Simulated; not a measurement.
# H2Cl (doublet): correlated methods under varied settings at distance H1–H2 along a hydrogen transfer = 1.078 Å

What do other methods and options give for H2Cl (doublet) at this geometry, and how long do they take?

The runs use an electronic-structure code, Gaussian basis; the settings change from run to run.

6 further runs of the same task are left out: 1 for a mislabelled method, 3 that didn't finish, 2 set aside as unsound or not needed.

## (1) The geometry

The geometry derives from fragments relaxed apart (PBE0/def2-TZVP) and kept rigid, so it is no stationary point. A hydrogen atom is moved between rigid fragments.

3 atoms, charge 0, spin multiplicity 2.

Atoms are counted from 1 here; the program's logs count them from 0.

Bond lengths: H2–Cl3 1.600 Å.

## (2) CCSDT on ROHF/STO-3G

in.yaml reads:

```yaml
crystal:
  periodic: [false, false, false]
  atoms:
    - {symbol: H, position_ang: [0.000000, 0.000000, -1.252000]}
    - {symbol: H, position_ang: [0.000000, 0.000000, -0.174000]}
    - {symbol: Cl, position_ang: [0.000000, 0.000000, 1.426000]}
basis:
  gaussian: {orbitals: STO-3G}
magnetization: {spin_polarized: false, initial_magnetization: 1}
correlation: {method: ccsdt, electrons: valence, diis_vectors: 12}
```

Command:

```console
> dft run in.yaml --threads 1 --pin off --events-out ev --progress --plain --max-ram 2393MiB
```

The program printed (excerpt; [...] marks lines left out):

```text
Functional definition: HF
  name "HF"
  cite "Fock, Z. Phys. 61, 126 (1930) doi:10.1007/BF01340294"
  parent pbe
[...]
158 factors; integrals over basis functions are off by at most 3.4e-8 eV
[...]
mean field -12396.89442535 eV, -455.5774672147 hartree, gradient 6.8e-7 eV, S^2 0.750000; 5 other end points of the search recorded, 0 dependent functions left out
determinant -12396.89442535 eV, -455.5774672147 hartree, with singles and doubles -12398.10433399 eV, -455.6219305372 hartree
determinant -12395.64763582 eV, -455.5316485447 hartree, with singles and doubles -12396.56209301 eV, -455.5652542265 hartree
5 core orbitals not correlated: weight in the atoms' cores, before any rotation towards them, 1.000 or more for the frozen orbitals, at most 0.000 for the correlated occupied ones
reference -12396.89442535 eV, -455.5774672147 hartree; 5, 4 occupied and 1, 2 virtual orbitals, 158 factors
second order -0.55709628 eV of doubles, -0.17538666 eV of singles
cycle   1  -1.01384405 eV  change   -2.7e-1 eV  update   5.6e-2
[...]
cycle  11  -1.21123280 eV  change   -1.1e-6 eV  update   1.7e-7
Total energy: -12398.10565815 eV, -455.6219791992 hartree
```

Wall time 0.24 s (1 thread of Intel Xeon 6975P-C, shared host).

From the report: correlation -1.2112 eV; T1 0.029; largest double amplitude 0.15.

## (3) CCSD on ROHF/def2-mTZVP

in.yaml: that of step 2 with these lines changed.

```diff
@@ -7,4 +7,5 @@
 basis:
-  gaussian: {orbitals: STO-3G}
+  gaussian: {orbitals: def2-mTZVP}
 magnetization: {spin_polarized: false, initial_magnetization: 1}
-correlation: {method: ccsdt, electrons: valence, diis_vectors: 12}
+correlation: {method: ccsd, electrons: outside_noble_gas}
+accuracy: high
```

Launched as before.

The program printed (excerpt; [...] marks lines left out):

```text
Functional definition: HF
  name "HF"
  cite "Fock, Z. Phys. 61, 126 (1930) doi:10.1007/BF01340294"
  parent pbe
[...]
426 factors; integrals over basis functions are off by at most 4.0e-9 eV
[...]
mean field -12532.06466339 eV, -460.5448818412 hartree, gradient 2.0e-8 eV, S^2 0.750000; 5 other end points of the search recorded, 0 dependent functions left out
[...]
determinant -12532.06466339 eV, -460.5448818412 hartree, with singles and doubles -12537.03825371 eV, -460.7276579141 hartree
determinant -12530.87852569 eV, -460.5012920845 hartree, with singles and doubles -12535.46477276 eV, -460.6698335558 hartree
5 core orbitals not correlated: weight in the atoms' cores, before any rotation towards them, 1.000 or more for the frozen orbitals, at most 0.000 for the correlated occupied ones
reference -12532.06466339 eV, -460.5448818412 hartree; 5, 4 occupied and 18, 19 virtual orbitals, 426 factors
second order -4.24895981 eV of doubles, -0.14567170 eV of singles
cycle   1  -4.97367883 eV  change   -8.9e-5 eV  update   5.5e-4
[...]
cycle  17  -4.97374337 eV  change   8.8e-10 eV  update  4.4e-10
Total energy: -12537.03840676 eV, -460.7276635387 hartree
```

Wall time 0.6 s (1 thread of Intel Xeon 6975P-C, shared host).

From the report: correlation -4.9737 eV; T1 0.033; largest double amplitude 0.09.

## (4) CASSCF(1,4)/def2-SVPD

in.yaml: that of step 3 with these lines changed.

```diff
@@ -7,5 +7,4 @@
 basis:
-  gaussian: {orbitals: def2-mTZVP}
+  gaussian: {orbitals: def2-SVPD}
 magnetization: {spin_polarized: false, initial_magnetization: 1}
-correlation: {method: ccsd, electrons: outside_noble_gas}
-accuracy: high
+correlation: {active_space: {window: {electrons: 1, orbitals: 4}, states: [{multiplicity: 2, weights: [1, 1, 0.5]}]}}
```

Launched as before.

The program printed:

```text
Functional definition: HF
  name "HF"
  cite "Fock, Z. Phys. 61, 126 (1930) doi:10.1007/BF01340294"
  parent pbe
  exchange = exact_x
  correlation = 0
626 factors; integrals over basis functions are off by at most 2.3e-7 eV
mean field evaluation 1: about -12527.5953 eV, gradient 9.9e0 eV
mean field evaluation 2: about -12527.5967 eV, gradient 9.9e0 eV
mean field evaluation 4: about -12528.2023 eV, gradient 9.9e-1 eV
mean field evaluation 8: about -12528.2321 eV, gradient 3.1e-1 eV
mean field evaluation 16: about -12524.1072 eV, gradient 2.5e1 eV
mean field evaluation 32: about -12526.9216 eV, gradient 2.5e0 eV
mean field -12528.23918524 eV, -460.4042981120 hartree, gradient 2.3e-6 eV, S^2 0.750000; 3 other end points of the search recorded, 0 dependent functions left out
reference -12528.23918524 eV, -460.4042981120 hartree; 10, 9 occupied and 33, 34 virtual orbitals, 626 factors
state -12528.14038032 eV, -460.4006670982 hartree
state -12518.94037144 eV, -460.0625730078 hartree
state -12517.56227443 eV, -460.0119288769 hartree
Total energy: -12522.34475559 eV, -460.1876818177 hartree
```

Run time: 1.8 s. Hardware: 1 thread of Intel Xeon 6975P-C, shared host.

From the report: 4 determinants; active occupations (of the averaged states) 0.40, 0.40, 0.20, 0.00.

## (5) CISD/aug-cc-pVDZ

in.yaml reads:

```yaml
crystal:
  periodic: [false, false, false]
  atoms:
    - {symbol: H, position_ang: [0.000000, 0.000000, -1.252000]}
    - {symbol: H, position_ang: [0.000000, 0.000000, -0.174000]}
    - {symbol: Cl, position_ang: [0.000000, 0.000000, 1.426000]}
basis:
  gaussian: {orbitals: aug-cc-pVDZ}
magnetization: {spin_polarized: false, initial_magnetization: 1}
correlation: {active_space: {ras: {orbitals: [4, 1, 35], electrons: 9, max_holes: 2, max_particles: 2}, fixed_orbitals: true}}
scf: {lower_state_search: off}
```

The command is unchanged.

The program printed:

```text
Functional definition: HF
  name "HF"
  cite "Fock, Z. Phys. 61, 126 (1930) doi:10.1007/BF01340294"
  parent pbe
  exchange = exact_x
  correlation = 0
these checks for a lower state are left out or cut short: stability, starts, cluster_reference, orbital_swaps, neighbouring_geometries, increment
434 factors; integrals over basis functions are off by at most 1.4e-3 eV
mean field evaluation 1: about -12531.5847 eV, gradient 9.4e0 eV
mean field evaluation 2: about -12531.5849 eV, gradient 9.4e0 eV
mean field evaluation 4: about -12532.1670 eV, gradient 1.0e0 eV
mean field evaluation 8: about -12532.2043 eV, gradient 1.2e-1 eV
mean field -12532.20437060 eV, -460.5500159865 hartree, gradient 2.3e-6 eV, S^2 0.750000; 0 other end points of the search recorded, 0 dependent functions left out
reference -12532.20437060 eV, -460.5500159865 hartree; 10, 9 occupied and 35, 36 virtual orbitals, 434 factors
state -12537.36220333 eV, -460.7395628431 hartree
Total energy: -12537.36220333 eV, -460.7395628431 hartree
Checks for a lower state left out: stability, starts, cluster_reference, orbital_swaps, neighbouring_geometries, increment
```

It took 1.1 s on 1 thread of Intel Xeon 6975P-C, shared host.

From the report: 14,082 determinants.

## (6) BCCD(T) on UHF/6-31G

in.yaml reads:

```yaml
crystal:
  periodic: [false, false, false]
  atoms:
    - {symbol: H, position_ang: [0.000000, 0.000000, -1.252000]}
    - {symbol: H, position_ang: [0.000000, 0.000000, -0.174000]}
    - {symbol: Cl, position_ang: [0.000000, 0.000000, 1.426000]}
basis:
  gaussian: {orbitals: 6-31G, fitting: {mean_field: def2-universal-jkfit}}
magnetization: {spin_polarized: true, initial_magnetization: 1}
correlation: {method: bccd_t, electrons: all}
output: {forces: true}
```

Launched as before.

The program printed (excerpt; [...] marks lines left out):

```text
Functional definition: HF
  name "HF"
  cite "Fock, Z. Phys. 61, 126 (1930) doi:10.1007/BF01340294"
  parent pbe
[...]
164 factors; integrals over basis functions are off by at most 9.4e-2 eV
[...]
mean field -12531.40715959 eV, -460.5207190222 hartree, gradient 3.0e-6 eV, S^2 0.822937; 5 other end points of the search recorded, 0 dependent functions left out
determinant -12531.40715959 eV, -460.5207190222 hartree, with singles and doubles -12533.23557299 eV, -460.5879119750 hartree
determinant -12529.94145671 eV, -460.4668554347 hartree, with singles and doubles -12531.65012374 eV, -460.5296477899 hartree
reference -12531.40715959 eV, -460.5207190222 hartree; 10, 9 occupied and 7, 8 virtual orbitals, 164 factors
second order -1.38526048 eV of doubles, -0.00000000 eV of singles
cycle   1  -1.82693375 eV  change    1.5e-3 eV  update   5.6e-3
[...]
cycle   9  -1.82372538 eV  change    3.0e-7 eV  update   3.0e-7
perturbative correction -0.02332004 eV, -0.0008569956 hartree
[...]
Total energy: -12533.25420502 eV, -460.5885966895 hartree
Atom 0 at     0.000000     0.000000    -1.252000 Å, force    -0.000000     0.000000     1.530523 eV/Å
Atom 1 at     0.000000     0.000000    -0.174000 Å, force     0.000000     0.000000    -1.191454 eV/Å
Atom 2 at     0.000000     0.000000     1.426000 Å, force    -0.000000    -0.000000    -0.339069 eV/Å
Dipole moment:     0.000000     0.000000    -0.330568 e Å
```

Wall time 0.75 s (1 thread of Intel Xeon 6975P-C, shared host).

From the report: ⟨S²⟩ of the determinant 0.823 (pure doublet: 0.75); correlation -1.8470 eV; largest double amplitude 0.12.

## (7) MRCISD+Q(relaxed)(1,2)/def2-SVP

in.yaml reads:

```yaml
crystal:
  periodic: [false, false, false]
  atoms:
    - {symbol: H, position_ang: [0.000000, 0.000000, -1.252000]}
    - {symbol: H, position_ang: [0.000000, 0.000000, -0.174000]}
    - {symbol: Cl, position_ang: [0.000000, 0.000000, 1.426000]}
basis:
  gaussian: {orbitals: def2-SVP}
magnetization: {spin_polarized: false, initial_magnetization: 1}
correlation: {method: fic_mrcisd_q_relaxed, electrons: outside_noble_gas, active_space: {window: {electrons: 1, orbitals: 2}}}
scf: {lower_state_search: full}
```

Launched as before.

The program printed (excerpt; [...] marks lines left out):

```text
Functional definition: HF
  name "HF"
  cite "Fock, Z. Phys. 61, 126 (1930) doi:10.1007/BF01340294"
  parent pbe
[...]
266 factors; integrals over basis functions are off by at most 1.1e-3 eV
[...]
mean field -12527.93665753 eV, -460.3931804236 hartree, gradient 1.5e-6 eV, S^2 0.750000; 8 other end points of the search recorded, 0 dependent functions left out
reference -12527.93665753 eV, -460.3931804236 hartree; 10, 9 occupied and 18, 19 virtual orbitals, 266 factors
state -12527.93665753 eV, -460.3931804236 hartree
contracted CI cycle   1: correlation 0.00000000 eV, 0.0000000000 hartree, residual 1.86e1 eV
contracted CI cycle   2: correlation -4.61290594 eV, -0.1695211665 hartree, residual 2.46e0 eV
contracted CI cycle   3: correlation -4.73155176 eV, -0.1738813200 hartree, residual 7.70e-1 eV
contracted CI cycle   4: correlation -4.74575009 eV, -0.1744030991 hartree, residual 2.61e-1 eV
contracted CI cycle   5: correlation -4.74745794 eV, -0.1744658614 hartree, residual 1.01e-1 eV
contracted CI cycle   6: correlation -4.74767969 eV, -0.1744740104 hartree, residual 3.50e-2 eV
contracted CI cycle   7: correlation -4.74770426 eV, -0.1744749135 hartree, residual 1.28e-2 eV
contracted CI cycle   8: correlation -4.74770726 eV, -0.1744750237 hartree, residual 3.68e-3 eV
contracted CI cycle   9: correlation -4.74770750 eV, -0.1744750325 hartree, residual 1.10e-3 eV
contracted CI cycle  10: correlation -4.74770752 eV, -0.1744750333 hartree, residual 3.40e-4 eV
state -12527.93665753 eV, -460.3931804236 hartree; corrected -12533.07254556 eV, -460.5819208277 hartree
WARN: 1 active orbitals are nearly empty or full. The corrections depend on them more than the energy does, and are more stable in an active space without them
Total energy: -12533.07254556 eV, -460.5819208277 hartree
```

Wall time 0.63 s (1 thread of Intel Xeon 6975P-C, shared host).

From the report: 2 determinants; active occupations 1.00, 0.00. The report marks this result as in doubt.

## (8) CCSD on ROHF/cc-pVTZ

in.yaml reads:

```yaml
crystal:
  periodic: [false, false, false]
  atoms:
    - {symbol: H, position_ang: [0.000000, 0.000000, -1.252000]}
    - {symbol: H, position_ang: [0.000000, 0.000000, -0.174000]}
    - {symbol: Cl, position_ang: [0.000000, 0.000000, 1.426000]}
basis:
  gaussian: {orbitals: cc-pVTZ, point_charges: [{charge: 0.50, position_ang: [2.753, 0.750, 0.398]}]}
magnetization: {spin_polarized: false, initial_magnetization: 1}
correlation: {method: ccsd, electrons: outside_noble_gas, diis_vectors: 4}
```

The command is unchanged.

The program printed (excerpt; [...] marks lines left out):

```text
Functional definition: HF
  name "HF"
  cite "Fock, Z. Phys. 61, 126 (1930) doi:10.1007/BF01340294"
  parent pbe
[...]
350 factors; integrals over basis functions are off by at most 1.3e-3 eV
[...]
mean field -12532.63990877 eV, -460.5660217189 hartree, gradient 1.6e-6 eV, S^2 0.750000; 4 other end points of the search recorded, 0 dependent functions left out
determinant -12532.63990877 eV, -460.5660217189 hartree, with singles and doubles -12539.43050918 eV, -460.8155716810 hartree
determinant -12531.36182501 eV, -460.5190530069 hartree, with singles and doubles -12537.90116021 eV, -460.7593691429 hartree
determinant -12531.20211493 eV, -460.5131837699 hartree, with singles and doubles -12537.75056367 eV, -460.7538348222 hartree
5 core orbitals not correlated: weight in the atoms' cores, before any rotation towards them, 1.000 or more for the frozen orbitals, at most 0.000 for the correlated occupied ones
reference -12532.63990877 eV, -460.5660217189 hartree; 5, 4 occupied and 52, 53 virtual orbitals, 350 factors
second order -5.93414460 eV of doubles, -0.13860148 eV of singles
cycle   1  -6.73550486 eV  change   -1.7e-1 eV  update   1.3e-2
[...]
cycle  11  -6.74754477 eV  change    8.6e-6 eV  update   8.1e-6
Total energy: -12539.38745355 eV, -460.8139894157 hartree
```

Run time: 1.7 s. Hardware: 1 thread of Intel Xeon 6975P-C, shared host.

From the report: correlation -6.7475 eV; T1 0.035; largest double amplitude 0.08.

## (9) CCSDT(Q)/6-31G*

in.yaml reads:

```yaml
crystal:
  periodic: [false, false, false]
  atoms:
    - {symbol: H, position_ang: [0.000000, 0.000000, -1.252000]}
    - {symbol: H, position_ang: [0.000000, 0.000000, -0.174000]}
    - {symbol: Cl, position_ang: [0.000000, 0.000000, 1.426000]}
basis:
  gaussian: {orbitals: "6-31G*"}
magnetization: {spin_polarized: true, initial_magnetization: 1}
hamiltonian: {xc: {name: B3LYP}}
correlation: {method: ccsdt_q, electrons: all}
```

The command is unchanged.

The program printed (excerpt; [...] marks lines left out):

```text
Functional definition: B3LYP
  name "B3LYP"
  cite "Stephens, Devlin, Chabalowski & Frisch, J. Phys. Chem. 98, 11623 (1994) doi:10.1021/j100096a001"
  cite "Becke, Phys. Rev. A 38, 3098 (1988) doi:10.1103/PhysRevA.38.3098"
  cite "Lee, Yang & Parr, Phys. Rev. B 37, 785 (1988) doi:10.1103/PhysRevB.37.785"
  cite "Vosko, Wilk & Nusair, Can. J. Phys. 58, 1200 (1980) doi:10.1139/p80-159"
[...]
362 factors; integrals over basis functions are off by at most 7.9e-8 eV
[...]
mean field -12552.41782206 eV, -461.2928466264 hartree, gradient 2.0e-6 eV, S^2 0.762886; 2 other end points of the search recorded, 0 dependent functions left out
reference -12531.36372954 eV, -460.5191229973 hartree; 10, 9 occupied and 13, 14 virtual orbitals, 362 factors
second order -4.09855807 eV of doubles, -0.19565594 eV of singles
cycle   1  -4.61822669 eV  change   -3.2e-1 eV  update   4.9e-2
[...]
cycle  13  -4.87836005 eV  change   -1.3e-6 eV  update   7.5e-7
perturbative correction -0.00526210 eV, -0.0001933787 hartree
Total energy: -12536.24735169 eV, -460.6985928009 hartree
```

It took 8.5 s on 1 thread of Intel Xeon 6975P-C, shared host; peak memory 0.4 GiB.

From the report: ⟨S²⟩ of the determinant 0.763 (pure doublet: 0.75); correlation -4.8836 eV; T1 0.007; largest double amplitude 0.12. The orbitals are Kohn-Sham ones, so correlation energy and T1 don't compare with those on Hartree-Fock orbitals.

## (10) The runs in one table

 † marks a result that the program doubts.

| level | correlated | functions | energy (eV) | time |
| --- | --- | --- | --- | --- |
| CCSDT on ROHF/STO-3G | valence | 11 | -12398.1057 | 0.24 s |
| CCSD on ROHF/def2-mTZVP | outside noble gas | 28 | -12537.0384 | 0.6 s |
| CASSCF(1,4)/def2-SVPD (mean of several states) |  | 43 | -12522.3448 | 1.8 s |
| CISD/aug-cc-pVDZ | outside noble gas | 45 | -12537.3622 | 1.1 s |
| BCCD(T) on UHF/6-31G | all | 17 | -12533.2542 | 0.75 s |
| MRCISD+Q(relaxed)(1,2)/def2-SVP † | outside noble gas | 28 | -12533.0725 | 0.63 s |
| CCSD on ROHF/cc-pVTZ (beside a point charge) | outside noble gas | 62 | -12539.3875 | 1.7 s |
| CCSDT(Q)/6-31G* (on B3LYP orbitals) | all | 23 | -12536.2474 | 8.5 s |

## (11) Summary of results

| quantity | value |
| --- | --- |
| runs | 8 |
| quickest | CCSDT on ROHF/STO-3G, 0.24 s |
| slowest | CCSDT(Q)/6-31G* (on B3LYP orbitals), 8.5 s |

In words: Total energies in different bases, with other cores or another treatment of relativity can't be set against each other. CCSDT(Q)/6-31G* (on B3LYP orbitals) took 36 times as long as CCSDT on ROHF/STO-3G; the jobs differ in more than the method.
